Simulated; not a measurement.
# CHP (singlet): one geometry, many settings at distance C1–H3 = 0.954 Å, part 2 of 2

Gaussian basis; the settings change from run to run. The steps go on from the part before.

**7. MP2 on UHF/def2-SVPD**

Contents of in.yaml:

```yaml
crystal:
  periodic: [false, false, false]
  atoms:
    - {symbol: C, position_ang: [0.000000, 0.000000, 0.192200]}
    - {symbol: P, position_ang: [0.000000, 0.000000, -1.338400]}
    - {symbol: H, position_ang: [0.000000, 0.000000, 1.146200]}
basis:
  gaussian: {orbitals: def2-SVPD}
magnetization: {spin_polarized: true, initial_magnetization: 0}
hamiltonian: {pseudopotentials: {relativity: scalar}}
correlation: {method: mp2, electrons: valence}
accuracy: high
output: {forces: true}
```

Started as:

```sh
> dft run in.yaml --threads 1 --pin off --events-out ev --progress --plain --max-ram 2393MiB
```

The log of the run:

```text
Functional definition: HF
  name "HF"
  cite "Fock, Z. Phys. 61, 126 (1930) doi:10.1007/BF01340294"
  parent pbe
  exchange = exact_x
  correlation = 0
882 factors; integrals over basis functions are off by at most 3.4e-9 eV
mean field evaluation 1: about -10331.4871 eV, gradient 1.4e1 eV
mean field evaluation 2: about -10331.4935 eV, gradient 1.4e1 eV
mean field evaluation 4: about -10332.7237 eV, gradient 1.7e0 eV
mean field evaluation 8: about -10332.7482 eV, gradient 1.9e-5 eV
mean field evaluation 16: about -10332.7482 eV, gradient 2.2e-5 eV
mean field evaluation 32: about -10332.8552 eV, gradient 3.4e-8 eV
mean field -10332.85517379 eV, -379.7254237760 hartree, gradient 3.2e-8 eV, S^2 0.473199; 3 other end points of the search recorded, 0 dependent functions left out
6 core orbitals not correlated: weight in the atoms' cores, before any rotation towards them, 1.000 or more for the frozen orbitals, at most 0.000 for the correlated occupied ones
reference -10332.85517379 eV, -379.7254237760 hartree; 5, 5 occupied and 41, 41 virtual orbitals, 882 factors
second order -6.08091806 eV of doubles, -0.00000000 eV of singles
the calculation of the forces begins
Total energy: -10338.93609185 eV, -379.9488933929 hartree
Relativity: scalar
Atom 0 at     0.000000     0.000000     0.192200 Å, force    -0.000000     0.000000   -12.396862 eV/Å
Atom 1 at     0.000000     0.000000    -1.338400 Å, force     0.000000    -0.000000     5.245916 eV/Å
Atom 2 at     0.000000     0.000000     1.146200 Å, force     0.000000    -0.000000     7.150946 eV/Å
Dipole moment:    -0.000000    -0.000000    -0.088619 e Å
```

It took 1.9 s on 1 thread of Arm Neoverse V1, shared host.

From the report: ⟨S²⟩ of the determinant 0.473 (pure singlet: 0.00).

**8. CASCI(6,3)/cc-pVDZ**

Contents of in.yaml:

```yaml
crystal:
  periodic: [false, false, false]
  atoms:
    - {symbol: C, position_ang: [0.000000, 0.000000, 0.192200]}
    - {symbol: P, position_ang: [0.000000, 0.000000, -1.338400]}
    - {symbol: H, position_ang: [0.000000, 0.000000, 1.146200]}
basis:
  gaussian: {orbitals: cc-pVDZ}
correlation: {active_space: {window: {electrons: 6, orbitals: 3}, fixed_orbitals: true}}
accuracy: high
output: {forces: true}
```

Same command.

The log of the run:

```text
Functional definition: HF
  name "HF"
  cite "Fock, Z. Phys. 61, 126 (1930) doi:10.1007/BF01340294"
  parent pbe
  exchange = exact_x
  correlation = 0
710 factors; integrals over basis functions are off by at most 4.0e-9 eV
mean field evaluation 1: about -10315.0572 eV, gradient 1.9e1 eV
mean field evaluation 2: about -10315.0633 eV, gradient 1.9e1 eV
mean field evaluation 4: about -10316.1788 eV, gradient 2.4e0 eV
mean field evaluation 8: about -10316.2026 eV, gradient 1.5e-5 eV
mean field -10316.20263237 eV, -379.1134541663 hartree, gradient 7.2e-8 eV, S^2 0.000000; 0 other end points of the search recorded, 0 dependent functions left out
reference -10316.20263237 eV, -379.1134541663 hartree; 11, 11 occupied and 26, 26 virtual orbitals, 710 factors
state -10316.20263237 eV, -379.1134541663 hartree
the calculation of the forces begins
Total energy: -10316.20263237 eV, -379.1134541663 hartree
Atom 0 at     0.000000     0.000000     0.192200 Å, force    -0.000000     0.000000    -7.595286 eV/Å
Atom 1 at     0.000000     0.000000    -1.338400 Å, force     0.000000    -0.000000     0.648851 eV/Å
Atom 2 at     0.000000     0.000000     1.146200 Å, force     0.000000    -0.000000     6.946435 eV/Å
Dipole moment:    -0.000000    -0.000000     0.082742 e Å
```

It took 0.66 s on 1 thread of Arm Neoverse V1, shared host.

From the report: 1 determinant; active occupations 2.00, 2.00, 2.00. With so small a space the active step adds no correlation: the energy is the mean field's.

**9. BCCD on UHF/STO-3G**

in.yaml, as its differences from that of step 8:

```diff
@@ -7,5 +7,5 @@
 basis:
-  gaussian: {orbitals: cc-pVDZ}
-correlation: {active_space: {window: {electrons: 6, orbitals: 3}, fixed_orbitals: true}}
-accuracy: high
+  gaussian: {orbitals: STO-3G}
+magnetization: {spin_polarized: true, initial_magnetization: 0}
+correlation: {method: bccd, electrons: all}
 output: {forces: true}
```

Same command.

The log of the run:

```text
Functional definition: HF
  name "HF"
  cite "Fock, Z. Phys. 61, 126 (1930) doi:10.1007/BF01340294"
  parent pbe
  exchange = exact_x
  correlation = 0
170 factors; integrals over basis functions are off by at most 2.2e-5 eV
mean field evaluation 1: about -10198.0915 eV, gradient 4.7e0 eV
mean field evaluation 2: about -10198.0990 eV, gradient 4.6e0 eV
mean field evaluation 4: about -10198.2622 eV, gradient 1.5e0 eV
mean field evaluation 8: about -10198.2752 eV, gradient 2.0e-7 eV
mean field evaluation 16: about -10198.8543 eV, gradient 1.2e0 eV
mean field evaluation 32: about -10198.5639 eV, gradient 3.6e0 eV
mean field evaluation 64: about -10175.2450 eV, gradient 2.2e1 eV
mean field evaluation 96: about -10198.7227 eV, gradient 2.4e0 eV
mean field -10198.88028804 eV, -374.8019375360 hartree, gradient 8.9e-7 eV, S^2 0.881870; 6 other end points of the search recorded, 0 dependent functions left out
reference -10198.88028804 eV, -374.8019375360 hartree; 11, 11 occupied and 4, 4 virtual orbitals, 170 factors
second order -2.00680841 eV of doubles, -0.00000000 eV of singles
cycle   1  -2.46534617 eV  change   -4.6e-1 eV  update   1.1e-1
cycle   2  -3.70536572 eV  change    -1.2e0 eV  update   9.4e-2
cycle   3  -4.12870835 eV  change   -4.2e-1 eV  update   6.9e-2
cycle   4  -3.33149116 eV  change    8.0e-1 eV  update   5.4e-2
cycle   5  -4.03098838 eV  change   -7.0e-1 eV  update   3.9e-2
cycle   6  -3.88538151 eV  change    1.5e-1 eV  update   1.6e-2
cycle   7  -3.76826641 eV  change    1.2e-1 eV  update   6.3e-3
cycle   8  -3.83499428 eV  change   -6.7e-2 eV  update   3.6e-3
cycle   9  -3.80307893 eV  change    3.2e-2 eV  update   1.8e-3
cycle  10  -3.81522514 eV  change   -1.2e-2 eV  update   7.6e-4
cycle  11  -3.81390373 eV  change    1.3e-3 eV  update   1.4e-4
cycle  12  -3.81308052 eV  change    8.2e-4 eV  update   5.2e-5
cycle  13  -3.81326945 eV  change   -1.9e-4 eV  update   2.1e-5
cycle  14  -3.81322936 eV  change    4.0e-5 eV  update   8.7e-6
cycle  15  -3.81323023 eV  change   -8.7e-7 eV  update   1.8e-6
WARN: the results are in doubt because among natural orbitals full CI differs from the method by -0.095 eV
the calculation of the forces begins
Total energy: -10202.69351827 eV, -374.9420711622 hartree
Atom 0 at     0.000000     0.000000     0.192200 Å, force    -0.000000     0.000000    -8.823934 eV/Å
Atom 1 at     0.000000     0.000000    -1.338400 Å, force     0.000000     0.000000     0.221932 eV/Å
Atom 2 at     0.000000     0.000000     1.146200 Å, force    -0.000000     0.000000     8.602002 eV/Å
Dipole moment:     0.000000     0.000000    -0.007845 e Å
In doubt: among natural orbitals full CI differs from the method by -0.095 eV
```

Run time: 0.69 s. Hardware: 1 thread of Arm Neoverse V1, shared host.

From the report: ⟨S²⟩ of the determinant 0.882 (pure singlet: 0.00); correlation -3.8132 eV; largest double amplitude 0.18. Mind the lines of doubt at the end of the log.

**10. CCSDT(Q) on RHF/6-31G**

Contents of in.yaml:

```yaml
crystal:
  periodic: [false, false, false]
  atoms:
    - {symbol: C, position_ang: [0.000000, 0.000000, 0.192200]}
    - {symbol: P, position_ang: [0.000000, 0.000000, -1.338400]}
    - {symbol: H, position_ang: [0.000000, 0.000000, 1.146200]}
basis:
  gaussian: {orbitals: 6-31G}
magnetization: {spin_polarized: false}
correlation: {method: ccsdt_q, electrons: outside_noble_gas}
scf: {lower_state_search: off}
output: {forces: true}
```

Same command.

The log of the run:

```text
Functional definition: HF
  name "HF"
  cite "Fock, Z. Phys. 61, 126 (1930) doi:10.1007/BF01340294"
  parent pbe
  exchange = exact_x
  correlation = 0
these checks for a lower state are left out or cut short: starts, cluster_reference, orbital_swaps, neighbouring_geometries, increment
497 factors; integrals over basis functions are off by at most 4.8e-8 eV
mean field evaluation 1: about -10313.6389 eV, gradient 1.4e1 eV
mean field evaluation 2: about -10313.6436 eV, gradient 1.4e1 eV
mean field evaluation 4: about -10314.2599 eV, gradient 2.4e0 eV
mean field evaluation 8: about -10314.2815 eV, gradient 6.7e-3 eV
mean field -10314.28153882 eV, -379.0428552804 hartree, gradient 2.0e-6 eV, S^2 0.000000; 0 other end points of the search recorded, 0 dependent functions left out; unrestricted orbitals would lower it
6 core orbitals not correlated: weight in the atoms' cores, before any rotation towards them, 1.000 or more for the frozen orbitals, at most 0.000 for the correlated occupied ones
reference -10314.28153882 eV, -379.0428552804 hartree; 5, 5 occupied and 13, 13 virtual orbitals, 497 factors
second order -4.52700022 eV of doubles, -0.00000000 eV of singles
cycle   1  -4.35125592 eV  change    1.8e-1 eV  update   9.2e-2
cycle   2  -4.63549904 eV  change   -2.8e-1 eV  update   4.5e-2
cycle   3  -4.80239802 eV  change   -1.7e-1 eV  update   2.1e-2
cycle   4  -4.82622719 eV  change   -2.4e-2 eV  update   9.3e-3
cycle   5  -4.83367726 eV  change   -7.5e-3 eV  update   4.3e-3
cycle   6  -4.83410427 eV  change   -4.3e-4 eV  update   7.5e-4
cycle   7  -4.83422561 eV  change   -1.2e-4 eV  update   2.1e-4
cycle   8  -4.83429521 eV  change   -7.0e-5 eV  update   6.8e-5
cycle   9  -4.83428197 eV  change    1.3e-5 eV  update   2.0e-5
cycle  10  -4.83426610 eV  change    1.6e-5 eV  update   6.0e-6
cycle  11  -4.83426861 eV  change   -2.5e-6 eV  update   2.0e-6
cycle  12  -4.83426569 eV  change    2.9e-6 eV  update   6.7e-7
cycle  13  -4.83426635 eV  change   -6.6e-7 eV  update   2.6e-7
perturbative correction -0.04087920 eV, -0.0015022828 hartree
the calculation of the forces begins
Total energy: -10319.15668436 eV, -379.2220135748 hartree
Atom 0 at     0.000000     0.000000     0.192200 Å, force     0.000000    -0.000000    -2.923662 eV/Å
Atom 1 at     0.000000     0.000000    -1.338400 Å, force    -0.000000     0.000000    -4.053740 eV/Å
Atom 2 at     0.000000     0.000000     1.146200 Å, force    -0.000000     0.000000     6.977402 eV/Å
Dipole moment:     0.000000    -0.000000     0.180810 e Å
Checks for a lower state left out: starts, cluster_reference, orbital_swaps, neighbouring_geometries, increment
```

Wall time 3.8 s (1 thread of Arm Neoverse V1, shared host).

From the report: correlation -4.8751 eV; T1 0.012; largest double amplitude 0.15.

**11. All runs side by side**

Where basis and cores are those of an earlier FCI/6-31G run (-10319.1575 eV), and the records show the same count of frozen orbitals and kind of state, the miss against it is given; a blank cell means that this couldn't be shown. † marks a result that the program doubts.

| level | correlated | functions | energy (eV) | from FCI (meV) | time |
| --- | --- | --- | --- | --- | --- |
| CASSCF(12,8)/6-31G* |  | 36 | -10317.6935 |  | 0.42 s |
| BCCD(T) on UHF/6-31G (beside a point charge, relativity set) | outside noble gas | 24 | -10339.7378 |  | 0.75 s |
| CISDTQ/STO-3G | outside noble gas | 15 | -10202.7567 |  | 0.63 s |
| BCCD on RHF/6-31G | valence | 24 | -10318.9279 | 229.5 | 0.51 s |
| CISD/x2c-TZVPPall | outside noble gas | 87 | -10347.2221 |  | 3.5 s |
| MP2 on UHF/def2-SVPD (relativity set) | valence | 52 | -10338.9361 |  | 1.9 s |
| CASCI(6,3)/cc-pVDZ |  | 37 | -10316.2026 |  | 0.66 s |
| BCCD on UHF/STO-3G † | all | 15 | -10202.6935 |  | 0.69 s |
| CCSDT(Q) on RHF/6-31G | outside noble gas | 24 | -10319.1567 | 0.8 | 3.8 s |

**12. Results**

This closing draws on all 2 parts.

| quantity | value |
| --- | --- |
| runs | 9 |
| quickest | CASSCF(12,8)/6-31G*, 0.42 s |
| slowest | CCSDT(Q) on RHF/6-31G, 3.8 s |

**Reading.** Total energies in different bases, with other cores or another treatment of relativity can't be set against each other. CCSDT(Q) on RHF/6-31G took 9 times as long as CASSCF(12,8)/6-31G*; the jobs differ in more than the method. Among the correlated runs with a miss given, it spans +1 to +230 meV.
